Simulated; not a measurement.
## Computed properties of CsCl

CsCl:
```
CsCl
1.0
    4.14021     0.00000     0.00000
    0.00000     4.14021     0.00000
    0.00000     0.00000     4.14021
Cs Cl
1 1
Direct
  0.00000   0.00000   0.00000
  0.50000   0.50000   0.50000
```

Space group Pm-3m (No. 221), CsCl type; conventional cell a = b = c = 4.140 Å, α = β = γ = 90.00°.

Method: DFT-r²SCAN with PAW potentials. Structure relaxed to zero pressure with the same functional. Other levels are named where they apply.

### Cell and energy

* **Volume per atom**: 35.48 Å³
* **Density**: 3.94 g/cm³
* **Formation energy from the elements (no fitted shifts)**: -2.19 eV/atom

### Electronic structure

* **Band gap**: 5.91 eV (direct)
* **Valence-band maximum**: at Γ
* **Conduction-band minimum**: at Γ
* **Electron effective mass, band 1 of 2 at the edge**: 1.3 along [100], 0.78 along [110], 0.56 along [111] (mₑ)
* **Electron effective mass, band 2 of 2 at the edge**: 0.36 along [100], 0.44 along [110], 0.56 along [111] (mₑ)
* **Electron effective mass with spin–orbit coupling, band 1 of 2 at the edge**: 1.3 along [100], 0.78 along [110], 0.57 along [111] (mₑ)
* **Electron effective mass with spin–orbit coupling, band 2 of 2 at the edge**: 0.36 along [100], 0.44 along [110], 0.55 along [111] (mₑ)
* **Hole effective mass, band 1 of 3 at the edge**: 4.2 along [100], 4.2 along [110], 3.2 along [111] (mₑ)
* **Hole effective mass, band 2 of 3 at the edge**: 4.2 along [100], 2.8 along [110], 3.2 along [111] (mₑ)
* **Hole effective mass, band 3 of 3 at the edge**: 0.64 along [100], 0.69 along [110], 0.70 along [111] (mₑ)
* **Hole effective mass with spin–orbit coupling, band 1 of 2 at the edge**: 3.8 along [100], 3.3 along [110], 3.2 along [111] (mₑ)
* **Hole effective mass with spin–orbit coupling, band 2 of 2 at the edge**: 0.85 along [100], 0.87 along [110], 0.88 along [111] (mₑ)
* **HSE06 gap on the r²SCAN cell**: 6.53 eV
* **Gap with spin–orbit coupling**: 5.85 eV

### Mechanics

* **Bulk modulus (Birch–Murnaghan fit)**: 18.3 GPa
* **Pressure derivative B′**: 5.2

### Charges

* **Bader charges**: Cs +0.85, Cl -0.85 e

Measured values beside these (the calculation is for a static lattice, so differences also hold thermal and zero-point effects unless the basis says static lattice):

| quantity | measured | r²SCAN | basis and source |
|---|---|---|---|
| B₀ (GPa) | 18.2 | 18.3 | room temperature; as given in arXiv:1605.08080 |
| ΔH_f (eV/atom) | -2.29 | -2.19 | room temperature; 298 K; as given in McBride, Gordon, Reno, NASA TM-4513 (1993) |

Symmetry was held in the r²SCAN relaxation. The references are the lowest solids computed at this level, not always the standard phases (solids in place of the gases). Scalar-relativistic: spin–orbit coupling is off unless named, which matters more the heavier the elements.

Potentials: the earlier of the program's two PAW sets. The files were generated under PBE; for other functionals the program regenerates the frozen cores, and for LDA and PBEsol the local potential too.
